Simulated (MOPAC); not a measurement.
# C4H4S (thiophene): PM6

Aim: the adiabatic ionisation energy of C4H4S (thiophene) at PM6, from 2 runs. 

The results are computed with MOPAC 23.2.5.

2 further runs of the same task are left out: 2 set aside as unsound or not needed.

**The experiment to reproduce.**

From NIST CCCBDB, for the gas: dipole moment 0.55 D.

From CRC Handbook of Chemistry and Physics, for the gas at 298.15 K: heat of formation 27.5 kcal/mol.

The runs below are set against these values where they give the same quantity.

## (1) The molecule

C4H4S has 9 atoms, charge 0, and is taken as a singlet. SMILES: `c1ccsc1`. All atoms were displaced at random from a relaxed shape. The run starts from this shape.

Bond lengths: C1–C2 1.408 Å, C2–C3 1.359 Å, C3–S4 1.733 Å, C1–C5 1.330 Å, S4–C5 1.710 Å, C1–H6 1.066 Å, C2–H7 1.078 Å, C3–H8 1.068 Å, C5–H9 1.099 Å. Some angles: C1–C2–C3 112.8°, C2–C1–C5 112.6°, C2–C3–S4 111.0°, C3–S4–C5 90.5°, C1–C5–S4 113.1°, C1–C2–H7 124.8°, C3–C2–H7 122.4°, C2–C1–H6 124.2°, C5–C1–H6 123.2°, C2–C3–H8 129.2°.

## (2) A structure relaxation at PM6

Contents of input.mop:

```
PM6 GNORM=0.02 EF DISP PRECISE CYCLES=300 GRADIENTS SINGLET AUX(PRECISION=9) THREADS=1
C4H4S optimise

C      0.181675 1     0.969880 1     0.005386 1
C      0.963101 1    -0.198287 1     0.091077 1
C      0.219131 1    -1.334421 1     0.038747 1
S     -1.465165 1    -0.966110 1    -0.136264 1
C     -1.116279 1     0.707957 1    -0.121844 1
H      0.577115 1     1.958914 1     0.040878 1
H      2.032901 1    -0.213965 1     0.219037 1
H      0.537143 1    -2.353112 1     0.084107 1
H     -1.947099 1     1.418493 1    -0.235340 1
```

The run is started by

```sh
$ mopac input.mop
```

input.out:

```text
MOPAC v23.2.5
PM6 CALCULATION RESULTS
[...]
 *  GNORM      - EXIT WHEN GRADIENT NORM DROPS BELOW 0.020
[...]
           Empirical Formula: C4 H4 S  =     9 atoms
      MOLECULAR POINT GROUP   :   C2v
[...]
 CYCLE:     1 TIME:   0.000 TIME LEFT:  2.00D  GRAD.:    98.887 HEAT:  33.75205
[...]
 CYCLE:    20 TIME:   0.008 TIME LEFT:  2.00D  GRAD.:     0.017 HEAT:  30.59372
[...]
     SCF FIELD WAS ACHIEVED
[...]
                              SUM =         30.59372 KCAL/MOL = FINAL HEAT OF FORMATION
          TOTAL ENERGY            =       -717.76927 EV
          ELECTRONIC ENERGY       =      -2506.97998 EV
          CORE-CORE REPULSION     =       1789.21071 EV
          COSMO AREA              =        113.12 SQUARE ANGSTROMS
          COSMO VOLUME            =        101.87 CUBIC ANGSTROMS
          GRADIENT NORM           =          0.01724          =       0.00575 PER ATOM
          IONIZATION POTENTIAL    =          9.046269 EV
          HOMO LUMO ENERGIES (EV) =         -9.046 -0.102
          NO. OF FILLED LEVELS    =         13
          MOLECULAR WEIGHT        =         84.1356         POINT GROUP:  C2v
[...]
                             CARTESIAN COORDINATES
   1    C        0.173439444     0.983662275     0.003270037
   2    C        0.968324703    -0.222917215     0.100504825
   3    C        0.229705739    -1.363324410     0.040146929
   4    S       -1.456694726    -0.970659547    -0.137520576
   5    C       -1.158743674     0.744247486    -0.129789800
   6    H        0.629262044     1.963791727     0.036932240
   7    H        2.043502299    -0.182981205     0.209815803
   8    H        0.563597238    -2.384499303     0.087869600
   9    H       -1.963589495     1.451625054    -0.221492915
           Empirical Formula: C4 H4 S  =     9 atoms
      MOLECULAR POINT GROUP   :   C2v
[...]
              NET ATOMIC CHARGES AND DIPOLE CONTRIBUTIONS
  ATOM NO.   TYPE          CHARGE      No. of ELECS.   s-Pop       p-Pop       d-Pop
    1          C          -0.151400        4.1514     1.10654     3.04486
    2          C          -0.151402        4.1514     1.10654     3.04486
    3          C          -0.246405        4.2464     1.13140     3.11501
    4          S           0.122878        5.8771     1.90920     3.83025     0.13767
    5          C          -0.246397        4.2464     1.13140     3.11500
    6          H           0.158383        0.8416     0.84162
    7          H           0.158382        0.8416     0.84162
    8          H           0.177981        0.8220     0.82202
    9          H           0.177981        0.8220     0.82202
 DIPOLE           X         Y         Z       TOTAL
 POINT-CHG.     0.246     0.164     0.023     0.296
 HYBRID         0.166     0.111     0.015     0.200
 SUM            0.412     0.274     0.038     0.496
[...]
 * JOB ENDED NORMALLY *
[...]
```

Wall time 0.12 s (1 thread of AMD EPYC 7R13 (Zen 3), shared host).

Step by step:

| step | energy from the first frame kept (eV) | largest force (eV/Å) |
| --- | --- | --- |
| 0 | 0.0000 | 3.2811 |
| 1 | -0.0543 | 2.4668 |
| 2 | -0.1066 | 0.8109 |
| 3 | -0.1094 | 1.2753 |
| 4 | -0.1165 | 1.1128 |
| 5 | -0.1190 | 0.9863 |
| 6 | -0.1326 | 0.3264 |
| 7 | -0.1331 | 0.2981 |
| 8 | -0.1353 | 0.1177 |
| 9 | -0.1358 | 0.1023 |
| 10 | -0.1364 | 0.0607 |
| 11 | -0.1368 | 0.0380 |
| 12 | -0.1369 | 0.0231 |
| 13 | -0.1369 | 0.0118 |
| 14 | -0.1369 | 0.0077 |
| 15 | -0.1370 | 0.0059 |
| 16 | -0.1370 | 0.0030 |
| 17 | -0.1370 | 0.0019 |
| 18 | -0.1370 | 0.0009 |
| 19 | -0.1370 | 0.0003 |

After the run. Bond lengths: C1–C2 1.448 Å, C2–C3 1.360 Å, C3–S4 1.741 Å, C1–C5 1.360 Å, S4–C5 1.741 Å, C1–H6 1.081 Å, C2–H7 1.081 Å, C3–H8 1.075 Å, C5–H9 1.075 Å. Some angles: C1–C2–C3 113.4°, C2–C1–C5 113.4°, C2–C3–S4 110.0°, C3–S4–C5 93.2°, C1–C5–S4 110.0°, C1–C2–H7 121.4°, C3–C2–H7 125.1°, C2–C1–H6 121.4°, C5–C1–H6 125.1°, C2–C3–H8 128.7°.

## (3) The doublet cation: a structure relaxation at PM6

Contents of run.mop:

```
PM6 DOUBLET UHF GNORM=0.05 CYCLES=300 CHARGE=1 DISP AUX(PRECISION=6) T=10M THREADS=1
C4H4S

C      0.173439 1     0.983662 1     0.003270 1
C      0.968325 1    -0.222917 1     0.100505 1
C      0.229706 1    -1.363324 1     0.040147 1
S     -1.456695 1    -0.970660 1    -0.137521 1
C     -1.158744 1     0.744247 1    -0.129790 1
H      0.629262 1     1.963792 1     0.036932 1
H      2.043502 1    -0.182981 1     0.209816 1
H      0.563597 1    -2.384499 1     0.087870 1
H     -1.963589 1     1.451625 1    -0.221493 1
```

The run is started by

```sh
$ mopac run.mop
```

run.out (excerpt; [...] marks lines left out):

```text
MOPAC v23.2.5
PM6 CALCULATION RESULTS
[...]
 *  GNORM      - EXIT WHEN GRADIENT NORM DROPS BELOW 0.050
[...]
           Empirical Formula: C4 H4 S  =     9 atoms
      MOLECULAR POINT GROUP   :   C2v
[...]
 CYCLE:     1 TIME:   0.008 TIME LEFT: 10.00M  GRAD.:    64.609 HEAT:  230.6963
[...]
 CYCLE:    16 TIME:   0.008 TIME LEFT: 10.00M  GRAD.:     0.040 HEAT:  228.9672
[...]
     SCF FIELD WAS ACHIEVED
[...]
                              SUM =        228.96721 KCAL/MOL = FINAL HEAT OF FORMATION
          TOTAL ENERGY            =       -709.16698 EV
          ELECTRONIC ENERGY       =      -2495.99380 EV
          CORE-CORE REPULSION     =       1786.82682 EV
          COSMO AREA              =        112.76 SQUARE ANGSTROMS
          COSMO VOLUME            =        101.48 CUBIC ANGSTROMS
          GRADIENT NORM           =          0.04004          =       0.01335 PER ATOM
          IONIZATION POTENTIAL    =         15.462731 EV
          ALPHA SOMO LUMO (EV)    =        -15.463 -5.793
          BETA  SOMO LUMO (EV)    =        -15.866 -8.125
          NO. OF ALPHA ELECTRONS  =         13
          NO. OF BETA  ELECTRONS  =         12
          MOLECULAR WEIGHT        =         84.1356         POINT GROUP:  C2v
[...]
                             CARTESIAN COORDINATES
[...]
              NET ATOMIC CHARGES AND DIPOLE CONTRIBUTIONS
  ATOM NO.   TYPE          CHARGE      No. of ELECS.   s-Pop       p-Pop       d-Pop
    1          C           0.032287        3.9677     1.14621     2.82150
    2          C           0.032236        3.9678     1.14618     2.82159
    3          C          -0.438022        4.4380     1.14939     3.28863
    4          S           0.888064        5.1119     1.87497     3.05314     0.18383
    5          C          -0.438010        4.4380     1.14940     3.28861
    6          H           0.208213        0.7918     0.79179
    7          H           0.208185        0.7918     0.79181
    8          H           0.253537        0.7465     0.74646
    9          H           0.253509        0.7465     0.74649
 DIPOLE           X         Y         Z       TOTAL
 POINT-CHG.    -0.541    -0.360    -0.051     0.652
 HYBRID         0.220     0.147     0.021     0.265
 SUM           -0.321    -0.214    -0.030     0.387
[...]
                    (S**2)  =    0.840174
[...]
 * JOB ENDED NORMALLY *
[...]
```

Run time: 0.1 s. Hardware: 1 thread of AMD EPYC 7R13 (Zen 3), shared host.

The path in brief:

| step | energy from the first frame kept (eV) | largest force (eV/Å) |
| --- | --- | --- |
| 0 | 0.0000 | 1.5630 |
| 1 | -0.0476 | 1.1340 |
| 2 | -0.0679 | 0.4242 |
| 3 | -0.0723 | 0.2167 |
| 4 | -0.0737 | 0.0911 |
| 5 | -0.0743 | 0.0528 |
| 6 | -0.0747 | 0.0457 |
| 7 | -0.0749 | 0.0297 |
| 8 | -0.0749 | 0.0301 |
| 9 | -0.0749 | 0.0346 |
| 10 | -0.0750 | 0.0191 |
| 11 | -0.0750 | 0.0054 |
| 12 | -0.0750 | 0.0043 |
| 13 | -0.0750 | 0.0029 |
| 14 | -0.0750 | 0.0018 |
| 15 | -0.0750 | 0.0010 |

After the run. Bond lengths: C1–C2 1.495 Å, C2–C3 1.361 Å, C3–S4 1.708 Å, C1–C5 1.361 Å, S4–C5 1.708 Å, C1–H6 1.093 Å, C2–H7 1.093 Å, C3–H8 1.095 Å, C5–H9 1.094 Å. Some angles: C1–C2–C3 112.0°, C2–C1–C5 112.0°, C2–C3–S4 110.6°, C3–S4–C5 94.8°, C1–C5–S4 110.6°, C1–C2–H7 121.4°, C3–C2–H7 126.6°, C2–C1–H6 121.4°, C5–C1–H6 126.6°, C2–C3–H8 126.4°.

## (4) Summary of results

At PM6:

| quantity | value |
| --- | --- |
| run 1, PM6: total energy at the end | -26.37753 Eh |
| run 1, PM6: dipole moment | 0.50 D |
| run 1, PM6: HOMO energy | -9.05 eV |
| run 1, PM6: LUMO energy | -0.10 eV |
| run 1, PM6: HOMO–LUMO gap | 8.94 eV |
| run 1, PM6: heat of formation | 30.6 kcal/mol |
| doublet cation: total energy at the end | -26.06141 Eh |
| doublet cation: HOMO energy (over α and β) | -15.46 eV |
| doublet cation: LUMO energy (over α and β) | -8.12 eV |
| doublet cation: heat of formation | 229.0 kcal/mol |
| doublet cation: ⟨S²⟩ | 0.840 |
| adiabatic ionisation energy (to the doublet cation, no zero-point term) | 8.602 eV |

In words: The adiabatic ionisation energy (to the doublet cation, no zero-point term) is 8.60 eV (830 kJ/mol). The optimisation (run 1, PM6) took 19 steps and changed the energy by -0.137 eV. Experiment gives 0.55 D for the dipole moment (NIST CCCBDB), so the computed value is 0.05 D (10 %) too low. The measured heat of formation at 298 K is 27.5 kcal/mol (CRC Handbook of Chemistry and Physics); the method is off by +3.1 kcal/mol. The optimisation (doublet cation) took 15 steps and changed the energy by -0.075 eV.
